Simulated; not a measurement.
# NH₂O (doublet): the correlation ladder at distance N1–O2 = 1.503 Å, cc-pVDZ, part 2 of 2

Gaussian basis; cc-pVDZ, core rule «outside noble gas», up to 2 orbitals frozen. Earlier steps stand in the parts before.

### 10 CASSCF and NEVPT2, 3 electrons in 3 orbitals

Input file in.yaml:

```yaml
crystal:
  periodic: [false, false, false]
  atoms:
    - {symbol: N, position_ang: [0.000000, -0.195283, 0.775292]}
    - {symbol: O, position_ang: [0.000000, 0.167700, -0.683218]}
    - {symbol: H, position_ang: [0.000000, 0.732952, 1.212280]}
    - {symbol: H, position_ang: [0.000000, -0.681198, -1.141053]}
basis:
  gaussian: {orbitals: cc-pVDZ}
magnetization: {spin_polarized: false, initial_magnetization: 1}
correlation: {method: sc_nevpt2, electrons: outside_noble_gas, active_space: {window: {electrons: 3, orbitals: 3}}}
```

Started as:

```console
dft run in.yaml --threads 1 --pin off --events-out ev --progress --plain --max-ram 2393MiB
```

The log of the run:

```text
Functional definition: HF
  name "HF"
  cite "Fock, Z. Phys. 61, 126 (1930) doi:10.1007/BF01340294"
  parent pbe
  exchange = exact_x
  correlation = 0
357 factors; integrals over basis functions are off by at most 1.4e-3 eV
mean field evaluation 1: about -3546.6268 eV, gradient 1.9e1 eV
mean field evaluation 2: about -3546.6913 eV, gradient 1.9e1 eV
mean field evaluation 4: about -3547.6698 eV, gradient 4.8e0 eV
mean field evaluation 8: about -3547.7462 eV, gradient 4.8e-1 eV
mean field evaluation 16: about -3547.7480 eV, gradient 1.7e-6 eV
mean field -3547.74803009 eV, -130.3773353559 hartree, gradient 1.7e-6 eV, S^2 0.750000; 0 other end points of the search recorded, 0 dependent functions left out
reference -3547.74803009 eV, -130.3773353559 hartree; 9, 8 occupied and 29, 30 virtual orbitals, 357 factors
state -3548.75326258 eV, -130.4142769684 hartree
state -3548.75326258 eV, -130.4142769684 hartree; corrected -3556.97939194 eV, -130.7165816467 hartree
Total energy: -3556.97939194 eV, -130.7165816467 hartree
```

Wall time 0.27 s (1 thread of Intel Xeon 6975P-C, shared host).

From the report: 5 determinants; active occupations 1.94, 1.00, 0.06.

### 11 CASSCF and MRCISD+Q, 13 electrons in 10 orbitals

in.yaml, as its differences from that of step 10:

```diff
@@ -10,2 +10,2 @@
 magnetization: {spin_polarized: false, initial_magnetization: 1}
-correlation: {method: sc_nevpt2, electrons: outside_noble_gas, active_space: {window: {electrons: 3, orbitals: 3}}}
+correlation: {method: fic_mrcisd_q, electrons: outside_noble_gas, active_space: {window: {electrons: 13, orbitals: 10}, shells: [{species: H, l: s, shell: 1}, {species: "N", l: s, shell: 2}, {species: "N", l: p, shell: 2}, {species: O, l: s, shell: 2}, {species: O, l: p, shell: 2}]}}
```

Launched as before.

The log of the run:

```text
Functional definition: HF
  name "HF"
  cite "Fock, Z. Phys. 61, 126 (1930) doi:10.1007/BF01340294"
  parent pbe
  exchange = exact_x
  correlation = 0
680 factors; integrals over basis functions are off by at most 1.2e-7 eV
mean field evaluation 1: about -3546.6268 eV, gradient 1.9e1 eV
mean field evaluation 2: about -3546.6914 eV, gradient 1.9e1 eV
mean field evaluation 4: about -3547.6698 eV, gradient 4.8e0 eV
mean field evaluation 8: about -3547.7463 eV, gradient 4.8e-1 eV
mean field evaluation 16: about -3547.7481 eV, gradient 1.7e-6 eV
mean field -3547.74808405 eV, -130.3773373387 hartree, gradient 1.7e-6 eV, S^2 0.750000; 0 other end points of the search recorded, 0 dependent functions left out
reference -3547.74808405 eV, -130.3773373387 hartree; 9, 8 occupied and 29, 30 virtual orbitals, 680 factors
state -3550.74825286 eV, -130.4875915092 hartree
contracted CI cycle   1: correlation 0.00000000 eV, 0.0000000000 hartree, residual 2.81e1 eV
contracted CI cycle   2: correlation -6.47345384 eV, -0.2378950409 hartree, residual 5.08e0 eV
contracted CI cycle   3: correlation -6.70468723 eV, -0.2463927111 hartree, residual 1.01e0 eV
contracted CI cycle   4: correlation -6.71472367 eV, -0.2467615435 hartree, residual 2.53e-1 eV
contracted CI cycle   5: correlation -6.71534086 eV, -0.2467842248 hartree, residual 6.13e-2 eV
contracted CI cycle   6: correlation -6.71537603 eV, -0.2467855171 hartree, residual 1.35e-2 eV
contracted CI cycle   7: correlation -6.71537773 eV, -0.2467855796 hartree, residual 3.05e-3 eV
contracted CI cycle   8: correlation -6.71537781 eV, -0.2467855828 hartree, residual 6.93e-4 eV
state -3550.74825286 eV, -130.4875915092 hartree; corrected -3557.89954715 eV, -130.7503967268 hartree
Total energy: -3557.89954715 eV, -130.7503967268 hartree
Checks for a lower state left out: starts, orbital_swaps
```

Run time: 6 s. Hardware: 1 thread of Intel Xeon 6975P-C, shared host; peak memory 0.55 GiB.

From the report: 12,656 determinants; active occupations 2.00, 2.00, 1.98, 1.98, 1.97, 1.94, 1.02, 0.07, 0.03, 0.02.

### 12 CASSCF and NEVPT2, 13 electrons in 10 orbitals

Input file in.yaml:

```yaml
crystal:
  periodic: [false, false, false]
  atoms:
    - {symbol: N, position_ang: [0.000000, -0.195283, 0.775292]}
    - {symbol: O, position_ang: [0.000000, 0.167700, -0.683218]}
    - {symbol: H, position_ang: [0.000000, 0.732952, 1.212280]}
    - {symbol: H, position_ang: [0.000000, -0.681198, -1.141053]}
basis:
  gaussian: {orbitals: cc-pVDZ}
magnetization: {spin_polarized: false, initial_magnetization: 1}
correlation: {method: sc_nevpt2, electrons: outside_noble_gas, active_space: {window: {electrons: 13, orbitals: 10}, shells: [{species: H, l: s, shell: 1}, {species: "N", l: s, shell: 2}, {species: "N", l: p, shell: 2}, {species: O, l: s, shell: 2}, {species: O, l: p, shell: 2}]}}
```

The command is unchanged.

The log of the run:

```text
Functional definition: HF
  name "HF"
  cite "Fock, Z. Phys. 61, 126 (1930) doi:10.1007/BF01340294"
  parent pbe
  exchange = exact_x
  correlation = 0
680 factors; integrals over basis functions are off by at most 1.2e-7 eV
mean field evaluation 1: about -3546.6268 eV, gradient 1.9e1 eV
mean field evaluation 2: about -3546.6914 eV, gradient 1.9e1 eV
mean field evaluation 4: about -3547.6698 eV, gradient 4.8e0 eV
mean field evaluation 8: about -3547.7463 eV, gradient 4.8e-1 eV
mean field evaluation 16: about -3547.7481 eV, gradient 1.7e-6 eV
mean field -3547.74808405 eV, -130.3773373387 hartree, gradient 1.7e-6 eV, S^2 0.750000; 0 other end points of the search recorded, 0 dependent functions left out
reference -3547.74808405 eV, -130.3773373387 hartree; 9, 8 occupied and 29, 30 virtual orbitals, 680 factors
state -3550.74825286 eV, -130.4875915092 hartree
state -3550.74825286 eV, -130.4875915092 hartree; corrected -3556.85375103 eV, -130.7119644282 hartree
Total energy: -3556.85375103 eV, -130.7119644282 hartree
Checks for a lower state left out: starts, orbital_swaps
```

Wall time 2.4 s (1 thread of Intel Xeon 6975P-C, shared host).

From the report: 12,656 determinants; active occupations 2.00, 2.00, 1.98, 1.98, 1.97, 1.94, 1.02, 0.07, 0.03, 0.02.

### 13 How many determinants matter

Natural occupations of the CASSCF valence state about the gap (report; correlated orbitals 3 to 10): 1.983, 1.978, 1.974, 1.938, 1.016, 0.067, 0.026, 0.024. The count of effectively unpaired electrons, Σ n²(2 − n)², is 1.04; a single determinant of this spin has 1.

### 14 All levels against the top one

The yardstick is UCCSDT(Q), where the cluster series has nearly closed. Rows without a time come out of other runs: HF, MP2 and CCSD of CCSD(T), CCSDT of CCSDT(Q), CASSCF and MRCISD of the multireference runs.

Differences are taken before rounding.

| method | energy from the lowest RHF (meV) | from UCCSDT(Q) (meV) | time |
| --- | --- | --- | --- |
| RHF | 0.0 | +10201.4 |  |
| UHF | -148.5 | +10052.9 |  |
| RMP2 | -9255.0 | +946.5 |  |
| UMP2 | -9231.2 | +970.3 |  |
| CISD | -9097.4 | +1104.0 | 2.2 s |
| RCCSD | -9876.2 | +325.2 |  |
| UCCSD | -9878.9 | +322.5 |  |
| RCCSD(T) | -10141.5 | +60.0 | 1.1 s |
| UCCSD(T) | -10140.4 | +61.1 | 1.1 s |
| BCCD(T) | -10143.1 | +58.4 | 1.3 s |
| RCCSDT | -10167.7 | +33.7 |  |
| UCCSDT | -10168.4 | +33.1 |  |
| RCCSDT(Q) | -10197.0 | +4.5 | 22 s |
| UCCSDT(Q) | -10201.4 | 0 | 18 s |
| CASSCF pair | -1005.2 | +9196.2 |  |
| NEVPT2 pair | -9231.4 | +970.1 | 0.27 s |
| MRCISD pair | -9287.9 | +913.5 |  |
| MRCISD+Q pair | -10044.0 | +157.5 | 0.54 s |
| CASSCF valence | -3000.2 | +7201.2 |  |
| NEVPT2 valence | -9105.7 | +1095.7 | 2.4 s |
| MRCISD valence | -9715.6 | +485.8 |  |
| MRCISD+Q valence | -10151.5 | +49.9 | 6 s |

Among the levels timed on like hardware and quicker than the yardstick, those that no quicker one beats, quickest first: NEVPT2 pair (0.27 s, +970.1 meV); MRCISD+Q pair (0.54 s, +157.5 meV); UCCSD(T) (1.1 s, +61.1 meV); RCCSD(T) (1.1 s, +60.0 meV); BCCD(T) (1.3 s, +58.4 meV); MRCISD+Q valence (6 s, +49.9 meV).

### 15 Results

This closing draws on all 2 parts.

| quantity | value |
| --- | --- |
| UCCSDT(Q) below the RHF energy | -10.2014 eV |
| RMP2 from UCCSDT(Q) | +946.5 meV |
| UMP2 from UCCSDT(Q) | +970.3 meV |
| RCCSD from UCCSDT(Q) | +325.2 meV |
| RCCSD(T) from UCCSDT(Q) | +60.0 meV |
| UCCSD(T) from UCCSDT(Q) | +61.1 meV |
| RCCSDT(Q) from UCCSDT(Q) | +4.5 meV |
| NEVPT2 pair from UCCSDT(Q) | +970.1 meV |
| MRCISD+Q pair from UCCSDT(Q) | +157.5 meV |
| NEVPT2 valence from UCCSDT(Q) | +1095.7 meV |
| levels within 1 kcal/mol (43 meV) | RCCSDT, UCCSDT, RCCSDT(Q) |
| T1 diagnostic | 0.030 |
| effectively unpaired electrons | 1.04 |

What this shows: RCCSD(T) misses by +60.0 meV, 0.6 % of the correlation energy. One determinant dominates. Of the multireference levels listed MRCISD+Q valence comes nearest in total energy (+49.9 meV), which doesn't show that its space is the better one. These misses are within one basis, not against nature; the frozen cores of restricted and unrestricted runs differ, which can shift their rows.

For cost: MRCISD+Q valence gets within 49.9 meV in 6 s, where UCCSDT(Q) took 18 s; the quickest level in the cost chart, NEVPT2 pair, takes 0.27 s and misses by 970.1 meV.
